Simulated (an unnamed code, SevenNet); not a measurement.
**How well does each level of theory give the zone-centre TO phonon frequency of rock-salt MgS?**

Reference value: 240 cm⁻¹ (measured, temperature not stated, not corrected to a static lattice; as tabulated in Chmeruk and Núñez-Valdez (2023), arXiv:2212.11645).

```
level (code)              value (cm⁻¹)  cell (Å³/atom)  difference (%)
------------------------  ------------  --------------  --------------
SevenNet-l3i5 (SevenNet)           204           17.86           -15.0
LDA (unnamed code)                       252           16.87            +5.0
PBE (unnamed code)                       224           17.88            -6.7
PBEsol (unnamed code)                    243           17.39            +1.2
r²SCAN (unnamed code)                    237           17.61            -1.2
```

Nearest, and too close to rank with a margin of 3.0 % picked here for doubts on the reference and the settings, and for temperature and zero-point motion: PBEsol (+1.2 %), r²SCAN (-1.2 %). SevenNet-l3i5 (-15.0 %) lies farthest from it. Within 10 %: LDA, PBE, PBEsol, r²SCAN.

The measured value isn't corrected to a static lattice, so vibrations enter the comparison.  Each level is taken at its own relaxed cell. Cutoffs and k meshes differ between the levels. The unnamed code's density-functional and Hartree–Fock values are scalar-relativistic unless marked +SOC, with PAW data made under PBE.

Machine-learned potentials (SevenNet-l3i5) are trained on DFT data, which may include these solids.

Differences are worked out from the printed values.

The unnamed code is a quantum-chemistry and plane-wave program.
